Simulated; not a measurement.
**CH3FN2: a spread of methods and bases**

Aim: run CH3FN2 under a spread of inputs, and see what each costs and gives.

Program: an electronic-structure code, Gaussian basis. Level of theory: the settings change from run to run. These are calculated values, not measurements.

**1. The relaxed structure**

The structure was relaxed beforehand with PBE0-D4 in a triple-zeta def2 set.

SMILES `N=C(N)F`, 7 atoms, charge 0, spin multiplicity 1.

Atoms are counted from 1 here; the program's logs count them from 0.

Bond lengths: N1–C2 1.252 Å, N1–H5 1.013 Å, C2–N3 1.356 Å, C2–F4 1.350 Å, N3–H6 1.005 Å, N3–H7 1.004 Å. Angles: C2–N1–H5 111.7°, N1–C2–N3 126.2°, N1–C2–F4 124.1°, N3–C2–F4 109.8°, C2–N3–H6 115.5°, C2–N3–H7 117.5°, H6–N3–H7 117.2°.

As a file:

| atom | x (Å) | y (Å) | z (Å) |
| --- | --- | --- | --- |
| N1 | -0.8401 | 1.0501 | -0.3096 |
| C2 | -0.2512 | -0.0455 | -0.1704 |
| N3 | 0.7781 | -0.2985 | 0.6747 |
| F4 | -0.5901 | -1.1748 | -0.8279 |
| H5 | -1.6210 | 0.9763 | -0.9510 |
| H6 | 1.2212 | 0.5116 | 1.0708 |
| H7 | 1.3645 | -1.0872 | 0.4677 |

**2. wPBEh/6-31G**

The input, in.yaml:

```yaml
crystal:
  periodic: [false, false, false]
  atoms:
    - {symbol: N, position_ang: [-0.840085, 1.050137, -0.309596]}
    - {symbol: C, position_ang: [-0.251216, -0.045466, -0.170390]}
    - {symbol: N, position_ang: [0.778132, -0.298518, 0.674704]}
    - {symbol: F, position_ang: [-0.590149, -1.174770, -0.827919]}
    - {symbol: H, position_ang: [-1.621000, 0.976348, -0.950965]}
    - {symbol: H, position_ang: [1.221157, 0.511583, 1.070846]}
    - {symbol: H, position_ang: [1.364459, -1.087216, 0.467720]}
basis:
  gaussian: {orbitals: 6-31G}
hamiltonian: {xc: {name: wPBEh}}
```

Run with:

```
dft run in.yaml --threads 2 --pin off --events-out ev --progress --plain --max-ram 4352MiB
```

Log:

```text
Functional definition: wPBEh
  name "wPBEh"
  cite "Heyd, Scuseria & Ernzerhof, J. Chem. Phys. 118, 8207 (2003) doi:10.1063/1.1564060"
  cite "Krukau, Vydrov, Izmaylov & Scuseria, J. Chem. Phys. 125, 224106 (2006) doi:10.1063/1.2404663"
  cite "Heyd & Scuseria, J. Chem. Phys. 120, 7274 (2004) doi:10.1063/1.1668634"
  cite "Ernzerhof & Perdew, J. Chem. Phys. 109, 3313 (1998) doi:10.1063/1.476928"
  cite "Perdew, Burke & Ernzerhof, Phys. Rev. Lett. 77, 3865 (1996) doi:10.1103/PhysRevLett.77.3865"
  parent pbe
  parameter a = 0.25
  parameter omega = 0.11/bohr
  exchange = wpbe_x - a*pbe_x_sr(omega) + a*exact_x_sr(omega)
  correlation = pbe_c
562 factors; integrals over basis functions are off by at most 2.2e-4 eV
74 factors; integrals over basis functions are off by at most 2.5e-7 eV
mean field evaluation 1: about -6766.8500 eV, gradient 5.9e1 eV
mean field evaluation 2: about -6756.4091 eV, gradient 8.9e1 eV
mean field evaluation 4: about -6773.7524 eV, gradient 4.2e0 eV
mean field evaluation 8: about -6773.7813 eV, gradient 3.0e-1 eV
mean field -6773.78147613 eV, -248.9318778137 hartree, gradient 3.6e-5 eV, S^2 0.000000; 0 other end points of the search recorded, 0 dependent functions left out
reference -6773.78149495 eV, -248.9318785054 hartree; 16, 16 occupied and 26, 26 virtual orbitals, 562 factors
Total energy: -6773.78149495 eV, -248.9318785054 hartree
```

It took 0.65 s on 2 threads of Arm Neoverse V1, shared host.

**3. B3LYP/def2-SVPD**

Set apart from the defaults: charge +1, multiplicity 2, D3(BJ) with three-body dispersion.

in.yaml, as its differences from that of step 2:

```diff
@@ -11,3 +11,6 @@
 basis:
-  gaussian: {orbitals: 6-31G}
-hamiltonian: {xc: {name: wPBEh}}
+  gaussian: {orbitals: def2-SVPD}
+total_charge: 1
+magnetization: {spin_polarized: true, initial_magnetization: 1}
+hamiltonian: {xc: {name: B3LYP}, dispersion: d3bjatm}
+output: {forces: true}
```

Same command.

Log (excerpt; [...] marks lines left out):

```text
Functional definition: B3LYP
  name "B3LYP"
  cite "Stephens, Devlin, Chabalowski & Frisch, J. Phys. Chem. 98, 11623 (1994) doi:10.1021/j100096a001"
  cite "Becke, Phys. Rev. A 38, 3098 (1988) doi:10.1103/PhysRevA.38.3098"
  cite "Lee, Yang & Parr, Phys. Rev. B 37, 785 (1988) doi:10.1103/PhysRevB.37.785"
  cite "Vosko, Wilk & Nusair, Can. J. Phys. 58, 1200 (1980) doi:10.1139/p80-159"
[...]
896 factors; their error is unknown
[...]
mean field -6768.08365745 eV, -248.7224868394 hartree, gradient 3.5e-5 eV, S^2 0.773037; 2 other end points of the search recorded, 0 dependent functions left out
[...]
reference -6768.08387362 eV, -248.7224947834 hartree; 16, 15 occupied and 91, 92 virtual orbitals, 896 factors
Total energy: -6768.24628886 eV, -248.7284634336 hartree
Atom 0 at    -0.840085     1.050137    -0.309596 Å, force    -1.005441     2.629770     0.442335 eV/Å
Atom 1 at    -0.251216    -0.045466    -0.170390 Å, force     1.751885    -5.178930     0.345024 eV/Å
Atom 2 at     0.778132    -0.298518     0.674704 Å, force    -0.943395     1.512716    -1.747025 eV/Å
Atom 3 at    -0.590149    -1.174770    -0.827919 Å, force     0.058101     1.115246     0.431194 eV/Å
Atom 4 at    -1.621000     0.976348    -0.950965 Å, force    -0.530349     0.358240    -0.606782 eV/Å
Atom 5 at     1.221157     0.511583     1.070846 Å, force     0.317177     0.656655     0.862801 eV/Å
Atom 6 at     1.364459    -1.087216     0.467720 Å, force     0.352022    -1.093697     0.272454 eV/Å
Dipole moment:     0.489503     0.148614     0.288391 e Å
```

Run time: 4.2 s. Hardware: 2 threads of Arm Neoverse V1, shared host.

Largest force 5.478 eV/Å, ⟨S²⟩ 0.773.

**4. PBE/cc-pVDZ**

This run has a point charge of 0.50 e beside it.

in.yaml, as its differences from that of step 3:

```diff
@@ -11,6 +11,4 @@
 basis:
-  gaussian: {orbitals: def2-SVPD}
-total_charge: 1
-magnetization: {spin_polarized: true, initial_magnetization: 1}
-hamiltonian: {xc: {name: B3LYP}, dispersion: d3bjatm}
+  gaussian: {orbitals: cc-pVDZ, point_charges: [{charge: 0.50, position_ang: [5.681, -0.674, -0.248]}]}
+hamiltonian: {xc: {name: PBE}}
 output: {forces: true}
```

The command is unchanged.

Log (excerpt; [...] marks lines left out):

```text
Functional definition: PBE
  name "PBE"
  cite "Perdew, Burke & Ernzerhof, Phys. Rev. Lett. 77, 3865 (1996) doi:10.1103/PhysRevLett.77.3865"
  parent pbe
[...]
886 factors; their error is unknown
[...]
mean field -6775.50403137 eV, -248.9951805513 hartree, gradient 1.2e-5 eV, S^2 0.000000; 0 other end points of the search recorded, 0 dependent functions left out
[...]
reference -6775.50405557 eV, -248.9951814405 hartree; 16, 16 occupied and 55, 55 virtual orbitals, 886 factors
Total energy: -6775.50405557 eV, -248.9951814405 hartree
Atom 0 at    -0.840085     1.050137    -0.309596 Å, force     0.013963     1.445886     0.388863 eV/Å
Atom 1 at    -0.251216    -0.045466    -0.170390 Å, force    -0.038877    -0.252171    -0.161237 eV/Å
Atom 2 at     0.778132    -0.298518     0.674704 Å, force     0.106113    -0.132928     0.563643 eV/Å
Atom 3 at    -0.590149    -1.174770    -0.827919 Å, force    -0.189900    -1.004069    -0.499296 eV/Å
Atom 4 at    -1.621000     0.976348    -0.950965 Å, force    -0.536069    -0.078002    -0.415215 eV/Å
Atom 5 at     1.221157     0.511583     1.070846 Å, force     0.273373     0.540186     0.284792 eV/Å
Atom 6 at     1.364459    -1.087216     0.467720 Å, force     0.333326    -0.523624    -0.145940 eV/Å
Dipole moment:     0.318917    -0.187160     0.040682 e Å
```

It took 0.85 s on 2 threads of Arm Neoverse V1, shared host.

Largest force 1.497 eV/Å, dipole 1.79 D.

**5. rPW86-PBE/def2-SVP**

Options: atoms shaken by 0.03 Å, density fitting with cc-pVTZ-jkfit.

The input, in.yaml:

```yaml
crystal:
  periodic: [false, false, false]
  atoms:
    - {symbol: N, position_ang: [-0.874402, 1.035318, -0.321905]}
    - {symbol: C, position_ang: [-0.248281, -0.003844, -0.213058]}
    - {symbol: N, position_ang: [0.741884, -0.315509, 0.699737]}
    - {symbol: F, position_ang: [-0.639821, -1.224870, -0.754039]}
    - {symbol: H, position_ang: [-1.638882, 1.018389, -0.964458]}
    - {symbol: H, position_ang: [1.274561, 0.486843, 1.101187]}
    - {symbol: H, position_ang: [1.351239, -1.047034, 0.434315]}
basis:
  gaussian: {orbitals: def2-SVP, fitting: {mean_field: cc-pVTZ-jkfit}}
hamiltonian: {xc: {name: rPW86-PBE}}
```

The command is unchanged.

Log:

```text
Functional definition: rPW86-PBE
  name "rPW86-PBE"
  cite "Murray, Lee & Langreth, J. Chem. Theory Comput. 5, 2754 (2009) doi:10.1021/ct900365q"
  cite "Perdew, Burke & Ernzerhof, Phys. Rev. Lett. 77, 3865 (1996) doi:10.1103/PhysRevLett.77.3865"
  parent pbe
  exchange = rpw86_x
  correlation = pbe_c
406 factors; integrals over basis functions are off by at most 1.4e-1 eV
mean field evaluation 1: about -6779.7290 eV, gradient 7.3e1 eV
mean field evaluation 2: about -6756.4159 eV, gradient 1.2e2 eV
mean field evaluation 4: about -6789.8823 eV, gradient 8.8e0 eV
mean field evaluation 8: about -6790.0259 eV, gradient 7.9e-2 eV
mean field -6790.02928148 eV, -249.5289736473 hartree, gradient 7.3e-5 eV, S^2 0.000000; 0 other end points of the search recorded, 0 dependent functions left out
reference -6790.02934893 eV, -249.5289761258 hartree; 16, 16 occupied and 55, 55 virtual orbitals, 406 factors
Total energy: -6790.02934893 eV, -249.5289761258 hartree
```

Wall time 1.3 s (2 threads of Arm Neoverse V1, shared host).

**6. B97M-V/pcseg-2**

The input, in.yaml:

```yaml
crystal:
  periodic: [false, false, false]
  atoms:
    - {symbol: N, position_ang: [-0.840085, 1.050137, -0.309596]}
    - {symbol: C, position_ang: [-0.251216, -0.045466, -0.170390]}
    - {symbol: N, position_ang: [0.778132, -0.298518, 0.674704]}
    - {symbol: F, position_ang: [-0.590149, -1.174770, -0.827919]}
    - {symbol: H, position_ang: [-1.621000, 0.976348, -0.950965]}
    - {symbol: H, position_ang: [1.221157, 0.511583, 1.070846]}
    - {symbol: H, position_ang: [1.364459, -1.087216, 0.467720]}
basis:
  gaussian: {orbitals: pcseg-2}
hamiltonian: {xc: {name: B97M-V}}
```

Launched as before.

Log (excerpt; [...] marks lines left out):

```text
Functional definition: B97M-V
  name "B97M-V"
  cite "Mardirossian & Head-Gordon, J. Chem. Phys. 142, 074111 (2015) doi:10.1063/1.4907719"
  cite "Becke, J. Chem. Phys. 107, 8554 (1997) doi:10.1063/1.475007"
  cite "Vydrov & Van Voorhis, J. Chem. Phys. 133, 244103 (2010) doi:10.1063/1.3521275"
  # Of w^i u^j: cxij and so on, Table III.
[...]
  gx(w, u) = cx00 + cx01*u + cx02*u^2 + (cx10 + cx11*u)*w
  gss(w, u) = css00 + css02*u^2 + css10*w + (css32*w^3 + css42*w^4)*u^2
  gos(w, u) = cos00 + cos01*u + cos03*u^3 + cos10*w + cos32*w^3*u^2
[...]
      + integral(e_c_pw_mod_opposite_spin*gos(b97_w_opposite, b97_u_opposite)) + vv10(b, c)
775 factors; their error is unknown
[...]
mean field -6783.86946112 eV, -249.3026044242 hartree, gradient 6.0e-5 eV, S^2 0.000000; 0 other end points of the search recorded, 0 dependent functions left out
reference -6783.86950997 eV, -249.3026062195 hartree; 16, 16 occupied and 146, 146 virtual orbitals, 775 factors
Total energy: -6783.86950997 eV, -249.3026062195 hartree
```

Run time: 6.5 s. Hardware: 2 threads of Arm Neoverse V1, shared host.

**7. CAM-B3LYP/6-31++G****

Set apart from the defaults: atoms shaken by 0.03 Å, D3(BJ) dispersion, high accuracy.

The input, in.yaml:

```yaml
crystal:
  periodic: [false, false, false]
  atoms:
    - {symbol: N, position_ang: [-0.874141, 1.049834, -0.279726]}
    - {symbol: C, position_ang: [-0.248514, -0.006006, -0.179239]}
    - {symbol: N, position_ang: [0.791917, -0.297419, 0.665724]}
    - {symbol: F, position_ang: [-0.595887, -1.124146, -0.806353]}
    - {symbol: H, position_ang: [-1.592780, 0.980867, -0.938534]}
    - {symbol: H, position_ang: [1.209601, 0.453250, 1.071075]}
    - {symbol: H, position_ang: [1.340205, -1.083393, 0.494529]}
basis:
  gaussian: {orbitals: "6-31++G**"}
hamiltonian: {xc: {name: CAM-B3LYP}, dispersion: d3bj}
accuracy: high
output: {forces: true}
```

Launched as before.

Log (excerpt; [...] marks lines left out):

```text
Functional definition: CAM-B3LYP
  name "CAM-B3LYP"
  cite "Yanai, Tew & Handy, Chem. Phys. Lett. 393, 51 (2004) doi:10.1016/j.cplett.2004.06.011"
  cite "Iikura, Tsuneda, Yanai & Hirao, J. Chem. Phys. 115, 3540 (2001) doi:10.1063/1.1383587"
  cite "Becke, Phys. Rev. A 38, 3098 (1988) doi:10.1103/PhysRevA.38.3098"
  cite "Lee, Yang & Parr, Phys. Rev. B 37, 785 (1988) doi:10.1103/PhysRevB.37.785"
  cite "Vosko, Wilk & Nusair, Can. J. Phys. 58, 1200 (1980) doi:10.1139/p80-159"
[...]
  # Exact exchange under (alpha + beta erf(omega r))/r, Becke's under what is left of 1/r.
[...]
2012 factors; integrals over basis functions are off by at most 3.3e-9 eV
425 factors; integrals over basis functions are off by at most 2.7e-9 eV
[...]
mean field -6780.44292093 eV, -249.1766813948 hartree, gradient 2.2e-8 eV, S^2 0.000000; 0 other end points of the search recorded, 0 dependent functions left out
[...]
reference -6780.44294086 eV, -249.1766821274 hartree; 16, 16 occupied and 78, 78 virtual orbitals, 2012 factors
Total energy: -6780.50913385 eV, -249.1791146747 hartree
Atom 0 at    -0.874141     1.049834    -0.279726 Å, force     0.806300     1.830195     0.912732 eV/Å
Atom 1 at    -0.248514    -0.006006    -0.179239 Å, force     1.227157    -1.153836     1.442560 eV/Å
Atom 2 at     0.791917    -0.297419     0.665724 Å, force    -2.503285    -0.519685    -1.206191 eV/Å
Atom 3 at    -0.595887    -1.124146    -0.806353 Å, force    -0.370573    -1.248505    -1.051626 eV/Å
Atom 4 at    -1.592780     0.980867    -0.938534 Å, force    -1.527299    -0.029878    -1.179956 eV/Å
Atom 5 at     1.209601     0.453250     1.071075 Å, force     1.495252     2.569360     1.470344 eV/Å
Atom 6 at     1.340205    -1.083393     0.494529 Å, force     0.872448    -1.447651    -0.387863 eV/Å
Dipole moment:     0.366688    -0.224738     0.001512 e Å
```

Run time: 5.5 s. Hardware: 2 threads of Arm Neoverse V1, shared host.

Largest force 3.317 eV/Å, dipole 2.07 D.

**8. HSE06/x2c-TZVPPall**

This run has multiplicity 3, restricted open-shell orbitals, atoms shaken by 0.15 Å, density fitting with cc-pVTZ-jkfit, a grid of angular degree 23, D4 dispersion, relativity set to none.

The input, in.yaml:

```yaml
crystal:
  periodic: [false, false, false]
  atoms:
    - {symbol: N, position_ang: [-1.116146, 0.869128, -0.230993]}
    - {symbol: C, position_ang: [-0.298748, 0.089690, 0.100512]}
    - {symbol: N, position_ang: [0.781659, -0.377344, 0.822557]}
    - {symbol: F, position_ang: [-0.597100, -1.219742, -0.977831]}
    - {symbol: H, position_ang: [-1.789901, 1.368751, -0.685617]}
    - {symbol: H, position_ang: [1.341865, 0.465572, 0.604486]}
    - {symbol: H, position_ang: [1.495916, -1.152094, 0.610084]}
basis:
  gaussian: {orbitals: x2c-TZVPPall, fitting: {mean_field: cc-pVTZ-jkfit}, final_grid: {core_spheres: 8, valence_spheres: 7, degree: 23}}
magnetization: {spin_polarized: false, initial_magnetization: 2}
hamiltonian: {xc: {name: HSE06}, dispersion: d4, pseudopotentials: {relativity: none}}
```

Same command.

Log (excerpt; [...] marks lines left out):

```text
Functional definition: HSE06
  name "HSE06"
  cite "Heyd, Scuseria & Ernzerhof, J. Chem. Phys. 118, 8207 (2003) doi:10.1063/1.1564060"
  cite "Krukau, Vydrov, Izmaylov & Scuseria, J. Chem. Phys. 125, 224106 (2006) doi:10.1063/1.2404663"
  cite "Heyd & Scuseria, J. Chem. Phys. 120, 7274 (2004) doi:10.1063/1.1668634"
  cite "Ernzerhof & Perdew, J. Chem. Phys. 109, 3313 (1998) doi:10.1063/1.476928"
  cite "Perdew, Burke & Ernzerhof, Phys. Rev. Lett. 77, 3865 (1996) doi:10.1103/PhysRevLett.77.3865"
  parent pbe
[...]
  # The whole range is PBE's own exchange, as in plane waves. The composition of these papers is wPBEh.
[...]
406 factors; integrals over basis functions are off by at most 8.4e-1 eV
406 factors; integrals over basis functions are off by at most 1.8e-7 eV
[...]
mean field -6769.45708696 eV, -248.7729594429 hartree, gradient 1.5e-5 eV, S^2 2.000000; 9 other end points of the search recorded, 0 dependent functions left out
reference -6769.45712237 eV, -248.7729607442 hartree; 17, 15 occupied and 149, 151 virtual orbitals, 406 factors
WARN: the results are in doubt because the basis set is contracted for relativity, which is off
Total energy: -6769.52300444 eV, -248.7753818655 hartree
In doubt: the basis set is contracted for relativity, which is off
```

Run time: 10 s. Hardware: 2 threads of Arm Neoverse V1, shared host.

**9. wB97X-V/def2-TZVPD**

This run has density fitting with def2-universal-jkfit, a point charge of 1.00 e beside it.

The input, in.yaml:

```yaml
crystal:
  periodic: [false, false, false]
  atoms:
    - {symbol: N, position_ang: [-0.840085, 1.050137, -0.309596]}
    - {symbol: C, position_ang: [-0.251216, -0.045466, -0.170390]}
    - {symbol: N, position_ang: [0.778132, -0.298518, 0.674704]}
    - {symbol: F, position_ang: [-0.590149, -1.174770, -0.827919]}
    - {symbol: H, position_ang: [-1.621000, 0.976348, -0.950965]}
    - {symbol: H, position_ang: [1.221157, 0.511583, 1.070846]}
    - {symbol: H, position_ang: [1.364459, -1.087216, 0.467720]}
basis:
  gaussian: {orbitals: def2-TZVPD, fitting: {mean_field: def2-universal-jkfit}, point_charges: [{charge: 1.00, position_ang: [6.152, 0.051, -0.350]}]}
hamiltonian: {xc: {name: wB97X-V}}
output: {forces: true}
```

Launched as before.

Log (excerpt; [...] marks lines left out):

```text
Functional definition: wB97X-V
  name "wB97X-V"
  cite "Mardirossian & Head-Gordon, Phys. Chem. Chem. Phys. 16, 9904 (2014) doi:10.1039/C3CP54374A"
  cite "Becke, J. Chem. Phys. 107, 8554 (1997) doi:10.1063/1.475007"
  cite "Vydrov & Van Voorhis, J. Chem. Phys. 133, 244103 (2010) doi:10.1063/1.3521275"
[...]
      + integral(e_c_pw_opposite_spin*poly(b97_u_opposite, cos0, cos1)) + vv10(b, c)
360 factors; integrals over basis functions are off by at most 1.6e0 eV
360 factors; integrals over basis functions are off by at most 9.3e-5 eV
[...]
mean field -6783.26443966 eV, -249.2803702959 hartree, gradient 1.6e-5 eV, S^2 0.000000; 0 other end points of the search recorded, 0 dependent functions left out
[...]
reference -6783.26443758 eV, -249.2803702192 hartree; 16, 16 occupied and 162, 162 virtual orbitals, 360 factors
Total energy: -6783.26443758 eV, -249.2803702192 hartree
Atom 0 at    -0.840085     1.050137    -0.309596 Å, force     0.190921    -0.031276     0.059833 eV/Å
Atom 1 at    -0.251216    -0.045466    -0.170390 Å, force    -0.586074     0.223396    -0.356809 eV/Å
Atom 2 at     0.778132    -0.298518     0.674704 Å, force     0.570117    -0.064698     0.296901 eV/Å
Atom 3 at    -0.590149    -1.174770    -0.827919 Å, force     0.016279    -0.123265    -0.050021 eV/Å
Atom 4 at    -1.621000     0.976348    -0.950965 Å, force    -0.094378     0.024683    -0.047036 eV/Å
Atom 5 at     1.221157     0.511583     1.070846 Å, force    -0.069403     0.082597     0.098599 eV/Å
Atom 6 at     1.364459    -1.087216     0.467720 Å, force    -0.071090    -0.129887     0.022705 eV/Å
Dipole moment:     0.254796    -0.191064     0.034807 e Å
```

Wall time 6.5 s (2 threads of Arm Neoverse V1, shared host).

Largest force 0.722 eV/Å, dipole 1.54 D.

**10. B97M-V/def2-mTZVPP**

Set apart from the defaults: density fitting with cc-pVTZ-jkfit.

in.yaml, as its differences from that of step 9:

```diff
@@ -11,4 +11,3 @@
 basis:
-  gaussian: {orbitals: def2-TZVPD, fitting: {mean_field: def2-universal-jkfit}, point_charges: [{charge: 1.00, position_ang: [6.152, 0.051, -0.350]}]}
-hamiltonian: {xc: {name: wB97X-V}}
-output: {forces: true}
+  gaussian: {orbitals: def2-mTZVPP, fitting: {mean_field: cc-pVTZ-jkfit}}
+hamiltonian: {xc: {name: B97M-V}}
```

The command is unchanged.

Log (excerpt; [...] marks lines left out):

```text
Functional definition: B97M-V
  name "B97M-V"
  cite "Mardirossian & Head-Gordon, J. Chem. Phys. 142, 074111 (2015) doi:10.1063/1.4907719"
  cite "Becke, J. Chem. Phys. 107, 8554 (1997) doi:10.1063/1.475007"
  cite "Vydrov & Van Voorhis, J. Chem. Phys. 133, 244103 (2010) doi:10.1063/1.3521275"
  # Of w^i u^j: cxij and so on, Table III.
[...]
  gx(w, u) = cx00 + cx01*u + cx02*u^2 + (cx10 + cx11*u)*w
  gss(w, u) = css00 + css02*u^2 + css10*w + (css32*w^3 + css42*w^4)*u^2
  gos(w, u) = cos00 + cos01*u + cos03*u^3 + cos10*w + cos32*w^3*u^2
[...]
      + integral(e_c_pw_mod_opposite_spin*gos(b97_w_opposite, b97_u_opposite)) + vv10(b, c)
406 factors; integrals over basis functions are off by at most 2.1e-1 eV
[...]
mean field -6783.85239236 eV, -249.3019771589 hartree, gradient 4.8e-5 eV, S^2 0.000000; 0 other end points of the search recorded, 0 dependent functions left out
reference -6783.85242524 eV, -249.3019783674 hartree; 16, 16 occupied and 90, 90 virtual orbitals, 406 factors
Total energy: -6783.85242524 eV, -249.3019783674 hartree
```

It took 3.6 s on 2 threads of Arm Neoverse V1, shared host.

**11. The runs in one table**

| level | charge | multiplicity | geometry | functions | energy (eV) | time |
| --- | --- | --- | --- | --- | --- | --- |
| wPBEh/6-31G | 0 | 1 | relaxed | 42 | -6773.781 | 0.65 s |
| B3LYP/def2-SVPD | 1 | 2 | relaxed | 107 | -6768.246 | 4.2 s |
| PBE/cc-pVDZ | 0 | 1 | relaxed, point charge | 71 | -6775.504 | 0.85 s |
| rPW86-PBE/def2-SVP | 0 | 1 | shaken | 71 | -6790.029 | 1.3 s |
| B97M-V/pcseg-2 | 0 | 1 | relaxed | 162 | -6783.870 | 6.5 s |
| CAM-B3LYP/6-31++G** | 0 | 1 | shaken | 94 | -6780.509 | 5.5 s |
| HSE06/x2c-TZVPPall | 0 | 3 | shaken | 166 | -6769.523 | 10 s |
| wB97X-V/def2-TZVPD | 0 | 1 | relaxed, point charge | 178 | -6783.264 | 6.5 s |
| B97M-V/def2-mTZVPP | 0 | 1 | relaxed | 106 | -6783.852 | 3.6 s |

**12. Summary of results**

| quantity | value |
| --- | --- |
| runs | 9 |
| quickest | wPBEh/6-31G, 0.65 s |
| slowest | HSE06/x2c-TZVPPall, 10 s |
| spread of total energies, same state and geometry | 10.1 eV |

What this shows: Run time spans a factor of 15, from wPBEh/6-31G to HSE06/x2c-TZVPPall. The jobs differ in tasks and options as well as level. The totals spread over 10 eV; they can't be compared across methods or bases.
